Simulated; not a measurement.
**MgSiH+ (singlet): one geometry, many settings**

What do other methods and options give for MgSiH+ (singlet) at this geometry, and how long do they take?

Program: an electronic-structure code, Gaussian basis. Level of theory: the settings change from run to run. These are calculated values, not measurements.

11 further runs of the same task are left out: 3 that didn't finish, 8 set aside as unsound or not needed. Runs told in other sessions of the task aren't counted.

### 1 What is computed

The geometry is a PBE0/def2-TZVP stationary point (not a proven minimum) of the parent state, kept for this charge and spin.

3 atoms, charge 1, spin multiplicity 1.

Atoms are counted from 1 here; the program's logs count them from 0.

Bond lengths: Si1–Mg2 2.611 Å, Mg2–H3 1.710 Å. Angles: Si1–Mg2–H3 180.0°.

### 2 BCCD(T) on RHF/def2-TZVP

in.yaml reads:

```yaml
crystal:
  periodic: [false, false, false]
  atoms:
    - {symbol: Si, position_ang: [0.000000, 0.000000, 2.310310]}
    - {symbol: Mg, position_ang: [0.000000, 0.000000, -0.300285]}
    - {symbol: H, position_ang: [0.000000, 0.000000, -2.010025]}
basis:
  gaussian: {orbitals: def2-TZVP}
total_charge: 1
magnetization: {spin_polarized: false}
correlation: {method: bccd_t, electrons: outside_noble_gas}
```

On the command line:

```
$ dft run in.yaml --threads 1 --pin off --events-out ev --progress --plain --max-ram 2393MiB
```

What it wrote:

```text
Functional definition: HF
  name "HF"
  cite "Fock, Z. Phys. 61, 126 (1930) doi:10.1007/BF01340294"
  parent pbe
  exchange = exact_x
  correlation = 0
548 factors; integrals over basis functions are off by at most 1.0e-3 eV
mean field evaluation 1: about -13299.1657 eV, gradient 1.1e1 eV
mean field evaluation 2: about -13299.1615 eV, gradient 1.1e1 eV
mean field evaluation 4: about -13300.1227 eV, gradient 9.0e-1 eV
mean field evaluation 8: about -13300.1284 eV, gradient 9.3e-4 eV
mean field evaluation 16: about -13300.1375 eV, gradient 2.0e-1 eV
mean field evaluation 32: about -13297.7330 eV, gradient 3.9e-1 eV
mean field evaluation 64: about -13293.3437 eV, gradient 2.4e1 eV
mean field evaluation 96: about -13297.7212 eV, gradient 2.3e-1 eV
mean field evaluation 128: about -13297.7019 eV, gradient 3.0e-1 eV
mean field -13300.12842328 eV, -488.7707044046 hartree, gradient 1.7e-6 eV, S^2 0.000000; 4 other end points of the search recorded, 0 dependent functions left out; unrestricted orbitals would lower it
determinant -13300.12842328 eV, -488.7707044046 hartree, with singles and doubles -13303.65341678 eV, -488.9002455265 hartree
determinant -13297.69562018 eV, -488.6813005399 hartree, with singles and doubles -13301.36267292 eV, -488.8160622425 hartree
10 core orbitals not correlated: weight in the atoms' cores, before any rotation towards them, 1.000 or more for the frozen orbitals, at most 0.000 for the correlated occupied ones
reference -13300.12842328 eV, -488.7707044046 hartree; 3, 3 occupied and 62, 62 virtual orbitals, 548 factors
second order -2.54294165 eV of doubles, -0.00000000 eV of singles
cycle   1  -3.43510769 eV  change   -1.1e-1 eV  update   2.6e-2
cycle   2  -3.44218889 eV  change   -7.1e-3 eV  update   9.0e-3
cycle   3  -3.44723379 eV  change   -5.0e-3 eV  update   5.2e-3
cycle   4  -3.45054419 eV  change   -3.3e-3 eV  update   3.1e-3
cycle   5  -3.45309674 eV  change   -2.6e-3 eV  update   2.0e-3
cycle   6  -3.45443506 eV  change   -1.3e-3 eV  update   9.9e-4
cycle   7  -3.45464522 eV  change   -2.1e-4 eV  update   3.3e-4
cycle   8  -3.45464300 eV  change    2.2e-6 eV  update   1.4e-4
cycle   9  -3.45458871 eV  change    5.4e-5 eV  update   7.6e-5
cycle  10  -3.45453889 eV  change    5.0e-5 eV  update   4.7e-5
cycle  11  -3.45452672 eV  change    1.2e-5 eV  update   2.9e-5
cycle  12  -3.45452130 eV  change    5.4e-6 eV  update   1.6e-5
cycle  13  -3.45452046 eV  change    8.4e-7 eV  update   6.5e-6
perturbative correction -0.08147074 eV, -0.0029939945 hartree
Total energy: -13303.66441448 eV, -488.9006496845 hartree
```

Wall time 2.1 s (1 thread of Arm Neoverse V2, shared host).

From the report: correlation -3.5360 eV; largest double amplitude 0.09.

### 3 CASSCF(6,5)/6-31G

Edit in.yaml of step 2 so:

```diff
@@ -7,5 +7,4 @@
 basis:
-  gaussian: {orbitals: def2-TZVP}
+  gaussian: {orbitals: 6-31G}
 total_charge: 1
-magnetization: {spin_polarized: false}
-correlation: {method: bccd_t, electrons: outside_noble_gas}
+correlation: {active_space: {window: {electrons: 6, orbitals: 5}}}
```

Launched as before.

What it wrote:

```text
Functional definition: HF
  name "HF"
  cite "Fock, Z. Phys. 61, 126 (1930) doi:10.1007/BF01340294"
  parent pbe
  exchange = exact_x
  correlation = 0
304 factors; integrals over basis functions are off by at most 9.9e-5 eV
mean field evaluation 1: about -13297.9493 eV, gradient 9.5e0 eV
mean field evaluation 2: about -13297.9851 eV, gradient 9.6e0 eV
mean field evaluation 4: about -13298.8455 eV, gradient 6.0e-1 eV
mean field evaluation 8: about -13298.8495 eV, gradient 2.8e-4 eV
mean field evaluation 16: about -13280.7044 eV, gradient 5.3e-2 eV
mean field evaluation 32: about -13298.6556 eV, gradient 3.6e0 eV
mean field evaluation 64: about -13296.3627 eV, gradient 3.8e-4 eV
mean field -13298.84949065 eV, -488.7237044974 hartree, gradient 1.2e-6 eV, S^2 0.000000; 6 other end points of the search recorded, 0 dependent functions left out
reference -13298.84949065 eV, -488.7237044974 hartree; 13, 13 occupied and 15, 15 virtual orbitals, 304 factors
state -13299.73139985 eV, -488.7561140627 hartree
Total energy: -13299.73139985 eV, -488.7561140627 hartree
```

Run time: 0.9 s. Hardware: 1 thread of Arm Neoverse V2, shared host.

From the report: 100 determinants; active occupations 1.99, 1.96, 1.95, 0.05, 0.04.

### 4 BCCD(T) on UHF/6-31G

Edit in.yaml of step 3 so:

```diff
@@ -9,2 +9,4 @@
 total_charge: 1
-correlation: {active_space: {window: {electrons: 6, orbitals: 5}}}
+magnetization: {spin_polarized: true, initial_magnetization: 0}
+correlation: {method: bccd_t, electrons: all}
+scf: {omitted_lower_state_checks: [cluster_reference]}
```

Same command.

What it wrote:

```text
Functional definition: HF
  name "HF"
  cite "Fock, Z. Phys. 61, 126 (1930) doi:10.1007/BF01340294"
  parent pbe
  exchange = exact_x
  correlation = 0
these checks for a lower state are left out or cut short: cluster_reference
304 factors; integrals over basis functions are off by at most 9.9e-5 eV
mean field evaluation 1: about -13297.9493 eV, gradient 6.7e0 eV
mean field evaluation 2: about -13297.9851 eV, gradient 6.8e0 eV
mean field evaluation 4: about -13298.8455 eV, gradient 4.2e-1 eV
mean field evaluation 8: about -13298.8495 eV, gradient 2.6e-4 eV
mean field evaluation 16: about -13299.1447 eV, gradient 5.7e-2 eV
mean field evaluation 32: about -13293.8993 eV, gradient 1.2e1 eV
mean field evaluation 64: about -13298.8515 eV, gradient 3.2e-4 eV
mean field evaluation 96: about -13298.8515 eV, gradient 4.8e-6 eV
mean field evaluation 128: about -13299.1276 eV, gradient 5.4e-1 eV
mean field evaluation 160: about -13298.8515 eV, gradient 2.2e-5 eV
mean field -13299.14464099 eV, -488.7345510724 hartree, gradient 5.3e-6 eV, S^2 0.726095; 18 other end points of the search recorded, 0 dependent functions left out
reference -13299.14464099 eV, -488.7345510724 hartree; 13, 13 occupied and 15, 15 virtual orbitals, 304 factors
second order -1.13753330 eV of doubles, -0.00000000 eV of singles
cycle   1  -1.45008309 eV  change   -3.1e-1 eV  update   6.5e-2
cycle   2  -1.68148983 eV  change   -2.3e-1 eV  update   3.7e-2
cycle   3  -1.70212194 eV  change   -2.1e-2 eV  update   1.7e-2
cycle   4  -1.71220529 eV  change   -1.0e-2 eV  update   9.3e-3
cycle   5  -1.71674583 eV  change   -4.5e-3 eV  update   5.0e-3
cycle   6  -1.71699155 eV  change   -2.5e-4 eV  update   2.5e-3
cycle   7  -1.71782052 eV  change   -8.3e-4 eV  update   1.3e-3
cycle   8  -1.71852596 eV  change   -7.1e-4 eV  update   7.5e-4
cycle   9  -1.71849476 eV  change    3.1e-5 eV  update   5.9e-4
cycle  10  -1.71852451 eV  change   -3.0e-5 eV  update   5.2e-4
cycle  11  -1.71857736 eV  change   -5.3e-5 eV  update   4.9e-4
cycle  12  -1.71880534 eV  change   -2.3e-4 eV  update   4.6e-4
cycle  13  -1.71929969 eV  change   -4.9e-4 eV  update   4.3e-4
cycle  14  -1.72029736 eV  change   -1.0e-3 eV  update   3.9e-4
cycle  15  -1.72093810 eV  change   -6.4e-4 eV  update   2.7e-4
cycle  16  -1.72118205 eV  change   -2.4e-4 eV  update   1.6e-4
cycle  17  -1.72150680 eV  change   -3.2e-4 eV  update   9.7e-5
cycle  18  -1.72153085 eV  change   -2.4e-5 eV  update   4.5e-5
cycle  19  -1.72156380 eV  change   -3.3e-5 eV  update   2.6e-5
cycle  20  -1.72153670 eV  change    2.7e-5 eV  update   1.6e-5
cycle  21  -1.72153775 eV  change   -1.0e-6 eV  update   9.4e-6
perturbative correction -0.03035956 eV, -0.0011156934 hartree
WARN: the results are in doubt because among natural orbitals full CI differs from the method by +0.094 eV
Total energy: -13300.89653830 eV, -488.7989321111 hartree
In doubt: among natural orbitals full CI differs from the method by +0.094 eV
Checks for a lower state left out: cluster_reference
```

Wall time 2.1 s (1 thread of Arm Neoverse V2, shared host).

From the report: ⟨S²⟩ of the determinant 0.726 (pure singlet: 0.00); correlation -1.7519 eV; largest double amplitude 0.10. The determinant of BCCD(T) (⟨S²⟩ 0.73) is far from a pure spin state, so its energy mixes those of several spin states; that is harmless only where they are near-degenerate. Mind the lines of doubt at the end of the log.

### 5 CASSCF(12,8)/6-31G

Edit in.yaml of step 4 so:

```diff
@@ -9,4 +9,3 @@
 total_charge: 1
-magnetization: {spin_polarized: true, initial_magnetization: 0}
-correlation: {method: bccd_t, electrons: all}
-scf: {omitted_lower_state_checks: [cluster_reference]}
+correlation: {active_space: {window: {electrons: 12, orbitals: 8}, states: [{multiplicity: 1, weights: [1, 0.5]}]}}
+output: {forces: true}
```

Launched as before.

What it wrote:

```text
Functional definition: HF
  name "HF"
  cite "Fock, Z. Phys. 61, 126 (1930) doi:10.1007/BF01340294"
  parent pbe
  exchange = exact_x
  correlation = 0
545 factors; integrals over basis functions are off by at most 6.7e-8 eV
mean field evaluation 1: about -13297.9491 eV, gradient 9.5e0 eV
mean field evaluation 2: about -13297.9851 eV, gradient 9.6e0 eV
mean field evaluation 4: about -13298.8456 eV, gradient 6.0e-1 eV
mean field evaluation 8: about -13298.8496 eV, gradient 4.4e-4 eV
mean field evaluation 16: about -13280.7045 eV, gradient 5.7e-2 eV
mean field evaluation 32: about -13298.6561 eV, gradient 3.6e0 eV
mean field evaluation 64: about -13296.3628 eV, gradient 4.2e-4 eV
mean field -13298.84959374 eV, -488.7237082860 hartree, gradient 3.6e-6 eV, S^2 0.000000; 6 other end points of the search recorded, 0 dependent functions left out
reference -13298.84959374 eV, -488.7237082860 hartree; 13, 13 occupied and 15, 15 virtual orbitals, 545 factors
state -13299.54724586 eV, -488.7493465284 hartree
state -13298.45959665 eV, -488.7093761572 hartree
the calculation of the forces begins
Total energy: -13299.18469612 eV, -488.7360230713 hartree
Atom 0 at     0.000000     0.000000     2.310310 Å, force    -0.000000     0.000000     1.480286 eV/Å
Atom 1 at     0.000000     0.000000    -0.300285 Å, force     0.000000    -0.000000    -1.725088 eV/Å
Atom 2 at     0.000000     0.000000    -2.010025 Å, force    -0.000000     0.000000     0.244802 eV/Å
Dipole moment:     0.000000     0.000000     0.548827 e Å
```

Wall time 3.4 s (1 thread of Arm Neoverse V2, shared host).

From the report: 784 determinants; active occupations (of the averaged states) 2.00, 2.00, 2.00, 2.00, 1.95, 1.64, 0.37, 0.04.

### 6 NEVPT4(SD)(4,2)/STO-3G

in.yaml reads:

```yaml
crystal:
  periodic: [false, false, false]
  atoms:
    - {symbol: Si, position_ang: [0.000000, 0.000000, 2.310310]}
    - {symbol: Mg, position_ang: [0.000000, 0.000000, -0.300285]}
    - {symbol: H, position_ang: [0.000000, 0.000000, -2.010025]}
basis:
  gaussian: {orbitals: STO-3G}
total_charge: 1
correlation: {method: fic_nevpt4_sd, electrons: outside_noble_gas, active_space: {window: {electrons: 4, orbitals: 2}}}
scf: {lower_state_search: light}
```

The command is unchanged.

What it wrote:

```text
Functional definition: HF
  name "HF"
  cite "Fock, Z. Phys. 61, 126 (1930) doi:10.1007/BF01340294"
  parent pbe
  exchange = exact_x
  correlation = 0
186 factors; integrals over basis functions are off by at most 2.0e-4 eV
mean field evaluation 1: about -13141.8580 eV, gradient 1.6e1 eV
mean field evaluation 2: about -13141.8808 eV, gradient 1.7e1 eV
mean field evaluation 4: about -13144.0789 eV, gradient 6.3e-1 eV
mean field evaluation 8: about -13144.0810 eV, gradient 3.6e-4 eV
mean field evaluation 16: about -13140.4105 eV, gradient 1.1e-5 eV
mean field evaluation 32: about -13140.3929 eV, gradient 1.9e-1 eV
mean field -13144.08097909 eV, -483.0360666035 hartree, gradient 2.6e-6 eV, S^2 0.000000; 3 other end points of the search recorded, 0 dependent functions left out; unrestricted orbitals would lower it
reference -13144.08097909 eV, -483.0360666035 hartree; 13, 13 occupied and 6, 6 virtual orbitals, 186 factors
state -13144.08097909 eV, -483.0360666035 hartree
state -13144.08097909 eV, -483.0360666035 hartree; corrected -13145.56964845 eV, -483.0907741933 hartree
WARN: 2 active orbitals are nearly empty or full. The corrections depend on them more than the energy does, and are more stable in an active space without them
Total energy: -13145.56964845 eV, -483.0907741933 hartree
```

Run time: 0.27 s. Hardware: 1 thread of Arm Neoverse V2, shared host.

From the report: 1 determinant; active occupations 2.00, 2.00. 

### 7 CASCI(4,2)/6-31G

in.yaml reads:

```yaml
crystal:
  periodic: [false, false, false]
  atoms:
    - {symbol: Si, position_ang: [0.000000, 0.000000, 2.310310]}
    - {symbol: Mg, position_ang: [0.000000, 0.000000, -0.300285]}
    - {symbol: H, position_ang: [0.000000, 0.000000, -2.010025]}
basis:
  gaussian: {orbitals: 6-31G}
total_charge: 1
correlation: {active_space: {window: {electrons: 4, orbitals: 2}, fixed_orbitals: true}}
scf: {lower_state_search: off}
output: {forces: true}
```

Same command.

What it wrote:

```text
Functional definition: HF
  name "HF"
  cite "Fock, Z. Phys. 61, 126 (1930) doi:10.1007/BF01340294"
  parent pbe
  exchange = exact_x
  correlation = 0
these checks for a lower state are left out or cut short: starts, cluster_reference, orbital_swaps, neighbouring_geometries, increment
304 factors; integrals over basis functions are off by at most 9.9e-5 eV
mean field evaluation 1: about -13297.9493 eV, gradient 9.5e0 eV
mean field evaluation 2: about -13297.9851 eV, gradient 9.6e0 eV
mean field evaluation 4: about -13298.8455 eV, gradient 6.0e-1 eV
mean field evaluation 8: about -13298.8495 eV, gradient 2.8e-4 eV
mean field -13298.84949065 eV, -488.7237044974 hartree, gradient 1.2e-6 eV, S^2 0.000000; 0 other end points of the search recorded, 0 dependent functions left out
reference -13298.84949065 eV, -488.7237044974 hartree; 13, 13 occupied and 15, 15 virtual orbitals, 304 factors
state -13298.84949065 eV, -488.7237044974 hartree
the calculation of the forces begins
Total energy: -13298.84949065 eV, -488.7237044974 hartree
Atom 0 at     0.000000     0.000000     2.310310 Å, force     0.000000    -0.000000     1.499230 eV/Å
Atom 1 at     0.000000     0.000000    -0.300285 Å, force     0.000000     0.000000    -1.730585 eV/Å
Atom 2 at     0.000000     0.000000    -2.010025 Å, force     0.000000    -0.000000     0.231355 eV/Å
Dipole moment:     0.000000     0.000000     0.596642 e Å
Checks for a lower state left out: starts, cluster_reference, orbital_swaps, neighbouring_geometries, increment
```

It took 0.24 s on 1 thread of Arm Neoverse V2, shared host.

From the report: 1 determinant; active occupations 2.00, 2.00. With so small a space the active step adds no correlation: the energy is the mean field's.

### 8 CCSD on RHF/6-31++G**

in.yaml reads:

```yaml
crystal:
  periodic: [false, false, false]
  atoms:
    - {symbol: Si, position_ang: [0.000000, 0.000000, 2.310310]}
    - {symbol: Mg, position_ang: [0.000000, 0.000000, -0.300285]}
    - {symbol: H, position_ang: [0.000000, 0.000000, -2.010025]}
basis:
  gaussian: {orbitals: "6-31++G**"}
total_charge: 1
magnetization: {spin_polarized: false}
correlation: {method: ccsd, electrons: outside_noble_gas}
```

The command is unchanged.

What it wrote:

```text
Functional definition: HF
  name "HF"
  cite "Fock, Z. Phys. 61, 126 (1930) doi:10.1007/BF01340294"
  parent pbe
  exchange = exact_x
  correlation = 0
420 factors; integrals over basis functions are off by at most 6.6e-4 eV
mean field evaluation 1: about -13298.3380 eV, gradient 9.9e0 eV
mean field evaluation 2: about -13298.3717 eV, gradient 1.0e1 eV
mean field evaluation 4: about -13299.2887 eV, gradient 7.1e-1 eV
mean field evaluation 8: about -13299.2941 eV, gradient 4.1e-4 eV
mean field evaluation 16: about -13286.6057 eV, gradient 2.7e1 eV
mean field evaluation 32: about -13296.7921 eV, gradient 1.9e-4 eV
mean field evaluation 64: about -13296.6253 eV, gradient 3.5e0 eV
mean field evaluation 96: about -13296.7921 eV, gradient 2.9e-3 eV
mean field -13299.29407555 eV, -488.7400426913 hartree, gradient 3.2e-6 eV, S^2 0.000000; 4 other end points of the search recorded, 0 dependent functions left out; unrestricted orbitals would lower it
determinant -13299.29407555 eV, -488.7400426913 hartree, with singles and doubles -13302.31452978 eV, -488.8510423367 hartree
determinant -13296.79208085 eV, -488.6480960818 hartree, with singles and doubles -13299.79453125 eV, -488.7584340990 hartree
10 core orbitals not correlated: weight in the atoms' cores, before any rotation towards them, 1.000 or more for the frozen orbitals, at most 0.000 for the correlated occupied ones
reference -13299.29407555 eV, -488.7400426913 hartree; 3, 3 occupied and 39, 39 virtual orbitals, 420 factors
second order -2.14932368 eV of doubles, -0.00000000 eV of singles
cycle   1  -2.98817585 eV  change   -7.1e-2 eV  update   2.0e-2
cycle   2  -2.99307510 eV  change   -4.9e-3 eV  update   7.6e-3
cycle   3  -2.99661755 eV  change   -3.5e-3 eV  update   4.1e-3
cycle   4  -2.99851294 eV  change   -1.9e-3 eV  update   2.4e-3
cycle   5  -3.00009187 eV  change   -1.6e-3 eV  update   1.6e-3
cycle   6  -3.00085427 eV  change   -7.6e-4 eV  update   7.3e-4
cycle   7  -3.00106190 eV  change   -2.1e-4 eV  update   2.5e-4
cycle   8  -3.00105530 eV  change    6.6e-6 eV  update   1.1e-4
cycle   9  -3.00100468 eV  change    5.1e-5 eV  update   6.8e-5
cycle  10  -3.00096879 eV  change    3.6e-5 eV  update   4.0e-5
cycle  11  -3.00095759 eV  change    1.1e-5 eV  update   1.8e-5
cycle  12  -3.00095389 eV  change    3.7e-6 eV  update   8.4e-6
cycle  13  -3.00095341 eV  change    4.9e-7 eV  update   3.5e-6
Total energy: -13302.29502896 eV, -488.8503256948 hartree
```

Run time: 0.81 s. Hardware: 1 thread of Arm Neoverse V2, shared host.

From the report: correlation -3.0010 eV; T1 0.016; largest double amplitude 0.08.

[end of part 1 of 2]
